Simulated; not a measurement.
# BPHO (doublet): PBE, BLYP, r2SCAN, B97M-V, PBE0, B3LYP, wB97M-V, B2PLYP over vertical spin and charge gaps, def2-QZVPP, part 2 of 3

Gaussian basis; def2-QZVPP, all electrons in the functionals, frozen cores in the correlation of double hybrids and RPA.

## 14. B97M-V, charge 0, doublet

in.yaml

```yaml
crystal:
  periodic: [false, false, false]
  atoms:
    - {symbol: O, position_ang: [0.000010, -0.253523, 0.967945]}
    - {symbol: B, position_ang: [-0.000021, -0.179739, -0.342663]}
    - {symbol: P, position_ang: [0.000006, -0.144524, -2.078829]}
    - {symbol: H, position_ang: [0.000006, 0.577785, 1.453547]}
basis:
  gaussian: {orbitals: "def2-QZVPP.json"}
magnetization: {spin_polarized: true, initial_magnetization: 1}
hamiltonian: {xc: {name: B97M-V}}
```

On the command line:

```sh
dft run in.yaml --threads 1 --pin off --events-out ev --progress --plain --max-ram 2393MiB
```

What it wrote (excerpt; [...] marks lines left out):

```text
Functional definition: B97M-V
  name "B97M-V"
  cite "Mardirossian & Head-Gordon, J. Chem. Phys. 142, 074111 (2015) doi:10.1063/1.4907719"
  cite "Becke, J. Chem. Phys. 107, 8554 (1997) doi:10.1063/1.475007"
  cite "Vydrov & Van Voorhis, J. Chem. Phys. 133, 244103 (2010) doi:10.1063/1.3521275"
  # Of w^i u^j: cxij and so on, Table III.
[...]
  gx(w, u) = cx00 + cx01*u + cx02*u^2 + (cx10 + cx11*u)*w
[...]
  gos(w, u) = cos00 + cos01*u + cos03*u^3 + cos10*w + cos32*w^3*u^2
[...]
      + integral(e_c_pw_mod_opposite_spin*gos(b97_w_opposite, b97_u_opposite)) + vv10(b, c)
779 factors; their error is unknown
[...]
mean field -12026.80194768 eV, -441.9768195179 hartree, gradient 2.6e-6 eV, S^2 0.755474; 4 other end points of the search recorded, 0 dependent functions left out
reference -12026.80200112 eV, -441.9768214820 hartree; 15, 14 occupied and 199, 200 virtual orbitals, 779 factors
Total energy: -12026.80200112 eV, -441.9768214820 hartree
```

Wall time 49 s (1 thread of Intel Xeon Platinum 8259CL at 2.50GHz, shared host); peak memory 0.58 GiB.

From the report: ⟨S²⟩ of the determinant 0.755 (pure doublet: 0.75).

## 15. B97M-V, charge 0, quartet

Edit in.yaml of step 14 so:

```diff
@@ -9,3 +9,3 @@
   gaussian: {orbitals: "def2-QZVPP.json"}
-magnetization: {spin_polarized: true, initial_magnetization: 1}
+magnetization: {spin_polarized: true, initial_magnetization: 3}
 hamiltonian: {xc: {name: B97M-V}}
```

The command is unchanged.

What it wrote (excerpt; [...] marks lines left out):

```text
Functional definition: B97M-V
  name "B97M-V"
  cite "Mardirossian & Head-Gordon, J. Chem. Phys. 142, 074111 (2015) doi:10.1063/1.4907719"
  cite "Becke, J. Chem. Phys. 107, 8554 (1997) doi:10.1063/1.475007"
  cite "Vydrov & Van Voorhis, J. Chem. Phys. 133, 244103 (2010) doi:10.1063/1.3521275"
  # Of w^i u^j: cxij and so on, Table III.
[...]
  gx(w, u) = cx00 + cx01*u + cx02*u^2 + (cx10 + cx11*u)*w
[...]
  gos(w, u) = cos00 + cos01*u + cos03*u^3 + cos10*w + cos32*w^3*u^2
[...]
      + integral(e_c_pw_mod_opposite_spin*gos(b97_w_opposite, b97_u_opposite)) + vv10(b, c)
779 factors; their error is unknown
[...]
mean field -12023.13562328 eV, -441.8420845816 hartree, gradient 1.2e-5 eV, S^2 3.762890; 4 other end points of the search recorded, 0 dependent functions left out
reference -12023.13568602 eV, -441.8420868871 hartree; 16, 13 occupied and 198, 201 virtual orbitals, 779 factors
Total energy: -12023.13568602 eV, -441.8420868871 hartree
```

Run time: 24 s. Hardware: 1 thread of Intel Xeon Platinum 8259CL at 2.50GHz, shared host; peak memory 0.52 GiB.

From the report: ⟨S²⟩ of the determinant 3.763 (pure quartet: 3.75).

From charge 0, doublet: +84.5 kcal/mol.

## 16. B97M-V, charge 1, singlet

Edit in.yaml of step 15 so:

```diff
@@ -9,3 +9,4 @@
   gaussian: {orbitals: "def2-QZVPP.json"}
-magnetization: {spin_polarized: true, initial_magnetization: 3}
+total_charge: 1
+magnetization: {spin_polarized: true, initial_magnetization: 0}
 hamiltonian: {xc: {name: B97M-V}}
```

The command is unchanged.

What it wrote (excerpt; [...] marks lines left out):

```text
Functional definition: B97M-V
  name "B97M-V"
  cite "Mardirossian & Head-Gordon, J. Chem. Phys. 142, 074111 (2015) doi:10.1063/1.4907719"
  cite "Becke, J. Chem. Phys. 107, 8554 (1997) doi:10.1063/1.475007"
  cite "Vydrov & Van Voorhis, J. Chem. Phys. 133, 244103 (2010) doi:10.1063/1.3521275"
  # Of w^i u^j: cxij and so on, Table III.
[...]
  gx(w, u) = cx00 + cx01*u + cx02*u^2 + (cx10 + cx11*u)*w
[...]
  gos(w, u) = cos00 + cos01*u + cos03*u^3 + cos10*w + cos32*w^3*u^2
[...]
      + integral(e_c_pw_mod_opposite_spin*gos(b97_w_opposite, b97_u_opposite)) + vv10(b, c)
779 factors; their error is unknown
[...]
mean field -12017.87180112 eV, -441.6486426851 hartree, gradient 4.3e-6 eV, S^2 0.992014; 7 other end points of the search recorded, 0 dependent functions left out
reference -12017.87185179 eV, -441.6486445471 hartree; 14, 14 occupied and 200, 200 virtual orbitals, 779 factors
Total energy: -12017.87185179 eV, -441.6486445471 hartree
```

It took 61 s on 1 thread of Intel Xeon Platinum 8259CL at 2.50GHz, shared host; peak memory 0.66 GiB.

From the report: ⟨S²⟩ of the determinant 0.992 (pure singlet: 0.00). The determinant is far from a pure spin state, so its energy mixes those of several spin states (harmless only where they are near-degenerate, as at dissociation).

From charge 0, doublet: +205.9 kcal/mol.

## 17. B97M-V, charge 1, triplet

Edit in.yaml of step 16 so:

```diff
@@ -10,3 +10,3 @@
 total_charge: 1
-magnetization: {spin_polarized: true, initial_magnetization: 0}
+magnetization: {spin_polarized: true, initial_magnetization: 2}
 hamiltonian: {xc: {name: B97M-V}}
```

The command is unchanged.

What it wrote (excerpt; [...] marks lines left out):

```text
Functional definition: B97M-V
  name "B97M-V"
  cite "Mardirossian & Head-Gordon, J. Chem. Phys. 142, 074111 (2015) doi:10.1063/1.4907719"
  cite "Becke, J. Chem. Phys. 107, 8554 (1997) doi:10.1063/1.475007"
  cite "Vydrov & Van Voorhis, J. Chem. Phys. 133, 244103 (2010) doi:10.1063/1.3521275"
  # Of w^i u^j: cxij and so on, Table III.
[...]
  gx(w, u) = cx00 + cx01*u + cx02*u^2 + (cx10 + cx11*u)*w
[...]
  gos(w, u) = cos00 + cos01*u + cos03*u^3 + cos10*w + cos32*w^3*u^2
[...]
      + integral(e_c_pw_mod_opposite_spin*gos(b97_w_opposite, b97_u_opposite)) + vv10(b, c)
779 factors; their error is unknown
[...]
mean field -12018.19945710 eV, -441.6606838202 hartree, gradient 2.6e-5 eV, S^2 2.007819; 0 other end points of the search recorded, 0 dependent functions left out
reference -12018.19950939 eV, -441.6606857419 hartree; 15, 13 occupied and 199, 201 virtual orbitals, 779 factors
Total energy: -12018.19950939 eV, -441.6606857419 hartree
```

Wall time 15 s (1 thread of Intel Xeon Platinum 8259CL at 2.50GHz, shared host); peak memory 0.35 GiB.

From the report: ⟨S²⟩ of the determinant 2.008 (pure triplet: 2.00).

From charge 0, doublet: +198.4 kcal/mol.

## 18. PBE0, charge 0, doublet

Edit in.yaml of step 17 so:

```diff
@@ -9,4 +9,4 @@
   gaussian: {orbitals: "def2-QZVPP.json"}
-total_charge: 1
-magnetization: {spin_polarized: true, initial_magnetization: 2}
-hamiltonian: {xc: {name: B97M-V}}
+magnetization: {spin_polarized: true, initial_magnetization: 1}
+hamiltonian: {xc: {name: PBE0}}
+output: {orbitals: {seedname: orbitals}}
```

Same command.

What it wrote (excerpt; [...] marks lines left out):

```text
Functional definition: PBE0
  name "PBE0"
  cite "Adamo & Barone, J. Chem. Phys. 110, 6158 (1999) doi:10.1063/1.478522"
  cite "Perdew, Burke & Ernzerhof, Phys. Rev. Lett. 77, 3865 (1996) doi:10.1103/PhysRevLett.77.3865"
  parent pbe
[...]
811 factors; their error is unknown
[...]
mean field -12022.76928410 eV, -441.8286218651 hartree, gradient 2.4e-6 eV, S^2 0.755892; 2 other end points of the search recorded, 0 dependent functions left out
reference -12022.76931134 eV, -441.8286228658 hartree; 15, 14 occupied and 199, 200 virtual orbitals, 811 factors
Total energy: -12022.76931134 eV, -441.8286228658 hartree
```

Run time: 17 s. Hardware: 1 thread of Intel Xeon Platinum 8259CL at 2.50GHz, shared host; peak memory 0.58 GiB.

From the report: ⟨S²⟩ of the determinant 0.756 (pure doublet: 0.75).

## 19. PBE0, charge 0, quartet

Edit in.yaml of step 18 so:

```diff
@@ -9,3 +9,3 @@
   gaussian: {orbitals: "def2-QZVPP.json"}
-magnetization: {spin_polarized: true, initial_magnetization: 1}
+magnetization: {spin_polarized: true, initial_magnetization: 3}
 hamiltonian: {xc: {name: PBE0}}
```

The command is unchanged.

What it wrote (excerpt; [...] marks lines left out):

```text
Functional definition: PBE0
  name "PBE0"
  cite "Adamo & Barone, J. Chem. Phys. 110, 6158 (1999) doi:10.1063/1.478522"
  cite "Perdew, Burke & Ernzerhof, Phys. Rev. Lett. 77, 3865 (1996) doi:10.1103/PhysRevLett.77.3865"
  parent pbe
[...]
811 factors; their error is unknown
[...]
mean field -12019.33069371 eV, -441.7022559991 hartree, gradient 1.5e-5 eV, S^2 3.764013; 4 other end points of the search recorded, 0 dependent functions left out
reference -12019.33072694 eV, -441.7022572202 hartree; 16, 13 occupied and 198, 201 virtual orbitals, 811 factors
Total energy: -12019.33072694 eV, -441.7022572202 hartree
```

Wall time 12 s (1 thread of Intel Xeon Platinum 8259CL at 2.50GHz, shared host); peak memory 0.43 GiB.

From the report: ⟨S²⟩ of the determinant 3.764 (pure quartet: 3.75).

From charge 0, doublet: +79.3 kcal/mol.

## 20. PBE0, charge 1, singlet

Edit in.yaml of step 19 so:

```diff
@@ -9,3 +9,4 @@
   gaussian: {orbitals: "def2-QZVPP.json"}
-magnetization: {spin_polarized: true, initial_magnetization: 3}
+total_charge: 1
+magnetization: {spin_polarized: true, initial_magnetization: 0}
 hamiltonian: {xc: {name: PBE0}}
```

The command is unchanged.

What it wrote (excerpt; [...] marks lines left out):

```text
Functional definition: PBE0
  name "PBE0"
  cite "Adamo & Barone, J. Chem. Phys. 110, 6158 (1999) doi:10.1063/1.478522"
  cite "Perdew, Burke & Ernzerhof, Phys. Rev. Lett. 77, 3865 (1996) doi:10.1103/PhysRevLett.77.3865"
  parent pbe
[...]
811 factors; their error is unknown
[...]
mean field -12013.90556247 eV, -441.5028861031 hartree, gradient 8.7e-6 eV, S^2 1.001229; 5 other end points of the search recorded, 0 dependent functions left out
reference -12013.90558891 eV, -441.5028870747 hartree; 14, 14 occupied and 200, 200 virtual orbitals, 811 factors
Total energy: -12013.90558891 eV, -441.5028870747 hartree
```

Run time: 36 s. Hardware: 1 thread of Intel Xeon Platinum 8259CL at 2.50GHz, shared host; peak memory 0.61 GiB.

From the report: ⟨S²⟩ of the determinant 1.001 (pure singlet: 0.00). The determinant is far from a pure spin state, so its energy mixes those of several spin states (harmless only where they are near-degenerate, as at dissociation).

From charge 0, doublet: +204.4 kcal/mol.

## 21. PBE0, charge 1, triplet

Edit in.yaml of step 20 so:

```diff
@@ -10,3 +10,3 @@
 total_charge: 1
-magnetization: {spin_polarized: true, initial_magnetization: 0}
+magnetization: {spin_polarized: true, initial_magnetization: 2}
 hamiltonian: {xc: {name: PBE0}}
```

The command is unchanged.

What it wrote (excerpt; [...] marks lines left out):

```text
Functional definition: PBE0
  name "PBE0"
  cite "Adamo & Barone, J. Chem. Phys. 110, 6158 (1999) doi:10.1063/1.478522"
  cite "Perdew, Burke & Ernzerhof, Phys. Rev. Lett. 77, 3865 (1996) doi:10.1103/PhysRevLett.77.3865"
  parent pbe
[...]
811 factors; their error is unknown
[...]
mean field -12014.19390270 eV, -441.5134824110 hartree, gradient 3.1e-5 eV, S^2 2.008150; 0 other end points of the search recorded, 0 dependent functions left out
reference -12014.19393009 eV, -441.5134834176 hartree; 15, 13 occupied and 199, 201 virtual orbitals, 811 factors
Total energy: -12014.19393009 eV, -441.5134834176 hartree
```

Wall time 7.5 s (1 thread of Intel Xeon Platinum 8259CL at 2.50GHz, shared host); peak memory 0.42 GiB.

From the report: ⟨S²⟩ of the determinant 2.008 (pure triplet: 2.00).

From charge 0, doublet: +197.8 kcal/mol.

## 22. B3LYP, charge 0, doublet

Edit in.yaml of step 21 so:

```diff
@@ -9,5 +9,3 @@
   gaussian: {orbitals: "def2-QZVPP.json"}
-total_charge: 1
-magnetization: {spin_polarized: true, initial_magnetization: 2}
-hamiltonian: {xc: {name: PBE0}}
-output: {orbitals: {seedname: orbitals}}
+magnetization: {spin_polarized: true, initial_magnetization: 1}
+hamiltonian: {xc: {name: B3LYP}}
```

The command is unchanged.

What it wrote (excerpt; [...] marks lines left out):

```text
Functional definition: B3LYP
  name "B3LYP"
  cite "Stephens, Devlin, Chabalowski & Frisch, J. Phys. Chem. 98, 11623 (1994) doi:10.1021/j100096a001"
  cite "Becke, Phys. Rev. A 38, 3098 (1988) doi:10.1103/PhysRevA.38.3098"
  cite "Lee, Yang & Parr, Phys. Rev. B 37, 785 (1988) doi:10.1103/PhysRevB.37.785"
  cite "Vosko, Wilk & Nusair, Can. J. Phys. 58, 1200 (1980) doi:10.1139/p80-159"
[...]
804 factors; their error is unknown
[...]
mean field -12030.13727315 eV, -442.0993904683 hartree, gradient 3.4e-6 eV, S^2 0.754124; 2 other end points of the search recorded, 0 dependent functions left out
reference -12030.13747896 eV, -442.0993980317 hartree; 15, 14 occupied and 199, 200 virtual orbitals, 804 factors
Total energy: -12030.13747896 eV, -442.0993980317 hartree
```

Wall time 19 s (1 thread of Intel Xeon Platinum 8259CL at 2.50GHz, shared host); peak memory 0.58 GiB.

From the report: ⟨S²⟩ of the determinant 0.754 (pure doublet: 0.75).

## 23. B3LYP, charge 0, quartet

Edit in.yaml of step 22 so:

```diff
@@ -9,3 +9,3 @@
   gaussian: {orbitals: "def2-QZVPP.json"}
-magnetization: {spin_polarized: true, initial_magnetization: 1}
+magnetization: {spin_polarized: true, initial_magnetization: 3}
 hamiltonian: {xc: {name: B3LYP}}
```

Same command.

What it wrote (excerpt; [...] marks lines left out):

```text
Functional definition: B3LYP
  name "B3LYP"
  cite "Stephens, Devlin, Chabalowski & Frisch, J. Phys. Chem. 98, 11623 (1994) doi:10.1021/j100096a001"
  cite "Becke, Phys. Rev. A 38, 3098 (1988) doi:10.1103/PhysRevA.38.3098"
  cite "Lee, Yang & Parr, Phys. Rev. B 37, 785 (1988) doi:10.1103/PhysRevB.37.785"
  cite "Vosko, Wilk & Nusair, Can. J. Phys. 58, 1200 (1980) doi:10.1139/p80-159"
[...]
804 factors; their error is unknown
[...]
mean field -12026.56185077 eV, -441.9679961192 hartree, gradient 1.8e-5 eV, S^2 3.759533; 4 other end points of the search recorded, 0 dependent functions left out
reference -12026.56207190 eV, -441.9680042456 hartree; 16, 13 occupied and 198, 201 virtual orbitals, 804 factors
Total energy: -12026.56207190 eV, -441.9680042456 hartree
```

Wall time 12 s (1 thread of Intel Xeon Platinum 8259CL at 2.50GHz, shared host); peak memory 0.43 GiB.

From the report: ⟨S²⟩ of the determinant 3.760 (pure quartet: 3.75).

From charge 0, doublet: +82.5 kcal/mol.

## 24. B3LYP, charge 1, singlet

Edit in.yaml of step 23 so:

```diff
@@ -9,3 +9,4 @@
   gaussian: {orbitals: "def2-QZVPP.json"}
-magnetization: {spin_polarized: true, initial_magnetization: 3}
+total_charge: 1
+magnetization: {spin_polarized: true, initial_magnetization: 0}
 hamiltonian: {xc: {name: B3LYP}}
```

Launched as before.

What it wrote (excerpt; [...] marks lines left out):

```text
Functional definition: B3LYP
  name "B3LYP"
  cite "Stephens, Devlin, Chabalowski & Frisch, J. Phys. Chem. 98, 11623 (1994) doi:10.1021/j100096a001"
  cite "Becke, Phys. Rev. A 38, 3098 (1988) doi:10.1103/PhysRevA.38.3098"
  cite "Lee, Yang & Parr, Phys. Rev. B 37, 785 (1988) doi:10.1103/PhysRevB.37.785"
  cite "Vosko, Wilk & Nusair, Can. J. Phys. 58, 1200 (1980) doi:10.1139/p80-159"
[...]
804 factors; their error is unknown
[...]
mean field -12021.26849218 eV, -441.7734687790 hartree, gradient 2.3e-6 eV, S^2 0.994859; 5 other end points of the search recorded, 0 dependent functions left out
reference -12021.26869613 eV, -441.7734762743 hartree; 14, 14 occupied and 200, 200 virtual orbitals, 804 factors
Total energy: -12021.26869613 eV, -441.7734762743 hartree
```

Run time: 32 s. Hardware: 1 thread of Intel Xeon Platinum 8259CL at 2.50GHz, shared host; peak memory 0.61 GiB.

From the report: ⟨S²⟩ of the determinant 0.995 (pure singlet: 0.00). The determinant is far from a pure spin state, so its energy mixes those of several spin states (harmless only where they are near-degenerate, as at dissociation).

From charge 0, doublet: +204.5 kcal/mol.

## 25. B3LYP, charge 1, triplet

Edit in.yaml of step 24 so:

```diff
@@ -10,3 +10,3 @@
 total_charge: 1
-magnetization: {spin_polarized: true, initial_magnetization: 0}
+magnetization: {spin_polarized: true, initial_magnetization: 2}
 hamiltonian: {xc: {name: B3LYP}}
```

The command is unchanged.

What it wrote (excerpt; [...] marks lines left out):

```text
Functional definition: B3LYP
  name "B3LYP"
  cite "Stephens, Devlin, Chabalowski & Frisch, J. Phys. Chem. 98, 11623 (1994) doi:10.1021/j100096a001"
  cite "Becke, Phys. Rev. A 38, 3098 (1988) doi:10.1103/PhysRevA.38.3098"
  cite "Lee, Yang & Parr, Phys. Rev. B 37, 785 (1988) doi:10.1103/PhysRevB.37.785"
  cite "Vosko, Wilk & Nusair, Can. J. Phys. 58, 1200 (1980) doi:10.1139/p80-159"
[...]
804 factors; their error is unknown
[...]
mean field -12021.49774092 eV, -441.7818935150 hartree, gradient 7.8e-5 eV, S^2 2.005520; 0 other end points of the search recorded, 0 dependent functions left out
reference -12021.49794562 eV, -441.7819010375 hartree; 15, 13 occupied and 199, 201 virtual orbitals, 804 factors
Total energy: -12021.49794562 eV, -441.7819010375 hartree
```

Run time: 8 s. Hardware: 1 thread of Intel Xeon Platinum 8259CL at 2.50GHz, shared host; peak memory 0.42 GiB.

From the report: ⟨S²⟩ of the determinant 2.006 (pure triplet: 2.00).

From charge 0, doublet: +199.2 kcal/mol.

(Part 2 of 3 ends here.)
